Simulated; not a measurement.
# BPH2+ (quartet): correlated methods under varied settings

What do other methods and options give for BPH2+ (quartet) at this geometry, and how long do they take?

Program: an electronic-structure code, Gaussian basis. Level of theory: the settings change from run to run. These are calculated values, not measurements.

28 further runs of the same task are left out: 3 for a known fault of the program, 13 that didn't finish, 12 set aside as unsound or not needed.

### Step 1. The geometry

The geometry is a PBE0/def2-TZVP stationary point (not a proven minimum) of the parent state, kept for this charge and spin.

4 atoms, charge 1, spin multiplicity 4.

Atoms are counted from 1 here; the program's logs count them from 0.

Bond lengths: B1–P2 1.888 Å, B1–H3 1.197 Å, B1–H4 1.197 Å. Angles: P2–B1–H3 120.5°, P2–B1–H4 120.5°, H3–B1–H4 119.0°.

### Step 2. BCCD(T) on UHF/cc-pVDZ

Input file in.yaml:

```yaml
crystal:
  periodic: [false, false, false]
  atoms:
    - {symbol: B, position_ang: [0.000000, 0.000000, 1.306995]}
    - {symbol: P, position_ang: [0.000000, 0.000000, -0.580784]}
    - {symbol: H, position_ang: [0.000000, 1.031797, 1.914372]}
    - {symbol: H, position_ang: [0.000000, -1.031797, 1.914372]}
basis:
  gaussian: {orbitals: cc-pVDZ}
total_charge: 1
magnetization: {spin_polarized: true, initial_magnetization: 3}
hamiltonian: {pseudopotentials: {relativity: scalar}}
correlation: {method: bccd_t, electrons: valence, diis_vectors: 4}
```

Run with:

```
> dft run in.yaml --threads 1 --pin off --events-out ev --progress --plain --max-ram 2393MiB
```

What it wrote, cut to the lines that bear on the results:

```text
Functional definition: HF
  name "HF"
  cite "Fock, Z. Phys. 61, 126 (1930) doi:10.1007/BF01340294"
  parent pbe
[...]
409 factors; integrals over basis functions are off by at most 8.1e-4 eV
[...]
mean field -9984.57488621 eV, -366.9263592804 hartree, gradient 2.6e-6 eV, S^2 3.752891; 1 other end points of the search recorded, 0 dependent functions left out
determinant -9984.57488621 eV, -366.9263592804 hartree, with singles and doubles -9989.20895012 eV, -367.0966579878 hartree
determinant -9981.80694854 eV, -366.8246394471 hartree, with singles and doubles -9986.56528024 eV, -366.9995049118 hartree
6 core orbitals not correlated: weight in the atoms' cores, before any rotation towards them, 1.000 or more for the frozen orbitals, at most 0.000 for the correlated occupied ones
reference -9984.57488621 eV, -366.9263592804 hartree; 6, 3 occupied and 30, 33 virtual orbitals, 409 factors
second order -3.68536880 eV of doubles, -0.00000000 eV of singles
cycle   1  -4.63302393 eV  change    1.0e-3 eV  update   7.4e-3
[...]
cycle   9  -4.62981593 eV  change   -7.3e-7 eV  update   5.2e-6
perturbative correction -0.13370720 eV, -0.0049136488 hartree
Total energy: -9989.33840934 eV, -367.1014155263 hartree
Relativity: scalar
```

It took 6.5 s on 1 thread of Intel Xeon at 2.50GHz, shared host.

From the report: ⟨S²⟩ of the determinant 3.753 (pure quartet: 3.75); correlation -4.7635 eV; largest double amplitude 0.06.

### Step 3. CASSCF(3,4)/def2-SVP

Input file in.yaml:

```yaml
crystal:
  periodic: [false, false, false]
  atoms:
    - {symbol: B, position_ang: [0.000000, 0.000000, 1.306995]}
    - {symbol: P, position_ang: [0.000000, 0.000000, -0.580784]}
    - {symbol: H, position_ang: [0.000000, 1.031797, 1.914372]}
    - {symbol: H, position_ang: [0.000000, -1.031797, 1.914372]}
basis:
  gaussian: {orbitals: def2-SVP}
total_charge: 1
magnetization: {spin_polarized: false, initial_magnetization: 3}
correlation: {active_space: {window: {electrons: 3, orbitals: 4}}}
scf: {lower_state_search: off}
output: {forces: true}
```

The command is unchanged.

What it wrote, cut to the lines that bear on the results:

```text
Functional definition: HF
  name "HF"
  cite "Fock, Z. Phys. 61, 126 (1930) doi:10.1007/BF01340294"
  parent pbe
[...]
408 factors; integrals over basis functions are off by at most 1.4e-3 eV
[...]
mean field -9960.92410933 eV, -366.0572092611 hartree, gradient 1.1e-6 eV, S^2 3.750000; 0 other end points of the search recorded, 0 dependent functions left out
reference -9960.92410933 eV, -366.0572092611 hartree; 12, 9 occupied and 30, 33 virtual orbitals, 408 factors
state -9960.92410933 eV, -366.0572092611 hartree
[...]
Total energy: -9960.92410933 eV, -366.0572092611 hartree
Atom 0 at     0.000000     0.000000     1.306995 Å, force     0.000000    -0.000000     3.747577 eV/Å
Atom 1 at     0.000000     0.000000    -0.580784 Å, force     0.000000     0.000000    -2.111231 eV/Å
Atom 2 at     0.000000     1.031797     1.914372 Å, force    -0.000000     0.139231    -0.818173 eV/Å
Atom 3 at     0.000000    -1.031797     1.914372 Å, force    -0.000000    -0.139231    -0.818173 eV/Å
Dipole moment:     0.000000     0.000000    -0.025834 e Å
Checks for a lower state left out: stability, starts, cluster_reference, orbital_swaps, neighbouring_geometries, increment
```

It took 1.4 s on 1 thread of Intel Xeon at 2.50GHz, shared host.

From the report: 4 determinants; active occupations 1.00, 1.00, 1.00, 0.00. With so small a space the active step adds no correlation: the energy is the mean field's.

### Step 4. CCSD on UHF/cc-pVDZ

Input file in.yaml:

```yaml
crystal:
  periodic: [false, false, false]
  atoms:
    - {symbol: B, position_ang: [0.000000, 0.000000, 1.306995]}
    - {symbol: P, position_ang: [0.000000, 0.000000, -0.580784]}
    - {symbol: H, position_ang: [0.000000, 1.031797, 1.914372]}
    - {symbol: H, position_ang: [0.000000, -1.031797, 1.914372]}
basis:
  gaussian: {orbitals: cc-pVDZ}
total_charge: 1
magnetization: {spin_polarized: true, initial_magnetization: 3}
correlation: {method: ccsd, electrons: valence}
```

The command is unchanged.

What it wrote, cut to the lines that bear on the results:

```text
Functional definition: HF
  name "HF"
  cite "Fock, Z. Phys. 61, 126 (1930) doi:10.1007/BF01340294"
  parent pbe
[...]
409 factors; integrals over basis functions are off by at most 8.1e-4 eV
[...]
mean field -9964.55220454 eV, -366.1905393006 hartree, gradient 2.7e-6 eV, S^2 3.752853; 1 other end points of the search recorded, 0 dependent functions left out
determinant -9964.55220454 eV, -366.1905393006 hartree, with singles and doubles -9969.18364958 eV, -366.3607417666 hartree
determinant -9961.78157414 eV, -366.0887205116 hartree, with singles and doubles -9966.53835724 eV, -366.2635290664 hartree
6 core orbitals not correlated: weight in the atoms' cores, before any rotation towards them, 1.000 or more for the frozen orbitals, at most 0.000 for the correlated occupied ones
reference -9964.55220454 eV, -366.1905393006 hartree; 6, 3 occupied and 30, 33 virtual orbitals, 409 factors
second order -3.68185197 eV of doubles, -0.00000000 eV of singles
cycle   1  -4.63145329 eV  change   -8.2e-6 eV  update   6.5e-4
[...]
cycle   7  -4.63164804 eV  change   -3.4e-6 eV  update   4.0e-6
Total energy: -9969.18385258 eV, -366.3607492266 hartree
```

Wall time 4.6 s (1 thread of Intel Xeon at 2.50GHz, shared host).

From the report: ⟨S²⟩ of the determinant 3.753 (pure quartet: 3.75); correlation -4.6316 eV; T1 0.028; largest double amplitude 0.06.

### Step 5. CISD/cc-pVDZ

in.yaml: that of step 4 with these lines changed.

```diff
@@ -10,3 +10,4 @@
 total_charge: 1
-magnetization: {spin_polarized: true, initial_magnetization: 3}
-correlation: {method: ccsd, electrons: valence}
+magnetization: {spin_polarized: false, initial_magnetization: 3}
+correlation: {active_space: {ras: {orbitals: [3, 3, 30], electrons: 9, max_holes: 2, max_particles: 2}, fixed_orbitals: true}}
+accuracy: high
```

Launched as before.

What it wrote:

```text
Functional definition: HF
  name "HF"
  cite "Fock, Z. Phys. 61, 126 (1930) doi:10.1007/BF01340294"
  parent pbe
  exchange = exact_x
  correlation = 0
892 factors; integrals over basis functions are off by at most 3.4e-9 eV
mean field evaluation 1: about -9962.7630 eV, gradient 1.2e1 eV
mean field evaluation 2: about -9962.8141 eV, gradient 1.2e1 eV
mean field evaluation 4: about -9964.3860 eV, gradient 2.1e0 eV
mean field evaluation 8: about -9964.5046 eV, gradient 5.4e-1 eV
mean field evaluation 16: about -9964.5202 eV, gradient 1.4e-6 eV
mean field -9964.52020777 eV, -366.1893634413 hartree, gradient 2.8e-8 eV, S^2 3.750000; 0 other end points of the search recorded, 0 dependent functions left out
reference -9964.52020777 eV, -366.1893634413 hartree; 12, 9 occupied and 30, 33 virtual orbitals, 892 factors
state -9968.95329961 eV, -366.3522765613 hartree
Total energy: -9968.95329961 eV, -366.3522765613 hartree
```

Wall time 14 s (1 thread of Intel Xeon at 2.50GHz, shared host).

From the report: 28,374 determinants.

### Step 6. NEVPT2(7,8)/STO-3G

in.yaml: that of step 5 with these lines changed.

```diff
@@ -8,6 +8,6 @@
 basis:
-  gaussian: {orbitals: cc-pVDZ}
+  gaussian: {orbitals: STO-3G}
 total_charge: 1
 magnetization: {spin_polarized: false, initial_magnetization: 3}
-correlation: {active_space: {ras: {orbitals: [3, 3, 30], electrons: 9, max_holes: 2, max_particles: 2}, fixed_orbitals: true}}
+correlation: {method: sc_nevpt2, electrons: outside_noble_gas, active_space: {window: {electrons: 7, orbitals: 8}}}
 accuracy: high
```

Launched as before.

What it wrote, cut to the lines that bear on the results:

```text
Functional definition: HF
  name "HF"
  cite "Fock, Z. Phys. 61, 126 (1930) doi:10.1007/BF01340294"
  parent pbe
[...]
263 factors; integrals over basis functions are off by at most 2.2e-8 eV
[...]
mean field -9854.55863162 eV, -362.1483500524 hartree, gradient 4.0e-8 eV, S^2 3.750000; 0 other end points of the search recorded, 0 dependent functions left out
reference -9854.55863162 eV, -362.1483500524 hartree; 12, 9 occupied and 4, 7 virtual orbitals, 263 factors
state -9855.57733881 eV, -362.1857868509 hartree
state -9855.57733881 eV, -362.1857868509 hartree; corrected -9856.01491988 eV, -362.2018676588 hartree
state -9855.53293847 eV, -362.1841551686 hartree
state -9855.53293847 eV, -362.1841551686 hartree; corrected -9855.97506493 eV, -362.2004030162 hartree
state -9855.57733881 eV, -362.1857868509 hartree; corrected -9856.01491988 eV, -362.2018676588 hartree
state -9855.55945706 eV, -362.1851297088 hartree
state -9855.55945706 eV, -362.1851297088 hartree; corrected -9856.01113506 eV, -362.2017285691 hartree
state -9855.57733881 eV, -362.1857868509 hartree; corrected -9856.01491988 eV, -362.2018676588 hartree
[...]
the orbitals are reached from a further start. From the first start the search ends at -9855.55941173 eV, -362.1851280431 hartree
Total energy: -9856.01491988 eV, -362.2018676588 hartree
```

It took 21 s on 1 thread of Intel Xeon at 2.50GHz, shared host.

From the report: 792 determinants; active occupations 1.98, 1.97, 1.00, 1.00, 0.99, 0.02, 0.02, 0.01.

### Step 7. All runs side by side

Where basis and cores are those of an earlier UCCSDT(Q)/cc-pVDZ run (-9969.3500 eV), and the state is the same kind, the miss against it is given.

```tsv
level	correlated	functions	energy (eV)	from UCCSDT(Q) (meV)	time
BCCD(T) on UHF/cc-pVDZ (relativity set)	valence	42	-9989.3384		6.5 s
CASSCF(3,4)/def2-SVP		42	-9960.9241		1.4 s
CCSD on UHF/cc-pVDZ	valence	42	-9969.1839	166.2	4.6 s
CISD/cc-pVDZ	outside noble gas	42	-9968.9533	396.7	14 s
NEVPT2(7,8)/STO-3G	outside noble gas	16	-9856.0149		21 s
```

### Step 8. What came out

| quantity | value |
| --- | --- |
| runs | 5 |
| quickest | CASSCF(3,4)/def2-SVP, 1.4 s |
| slowest | NEVPT2(7,8)/STO-3G, 21 s |

In words: Total energies in different bases, with other cores or another treatment of relativity can't be set against each other. NEVPT2(7,8)/STO-3G took 15 times as long as CASSCF(3,4)/def2-SVP; the jobs differ in more than the method. Among the correlated runs with a miss given, it spans +166 to +397 meV.
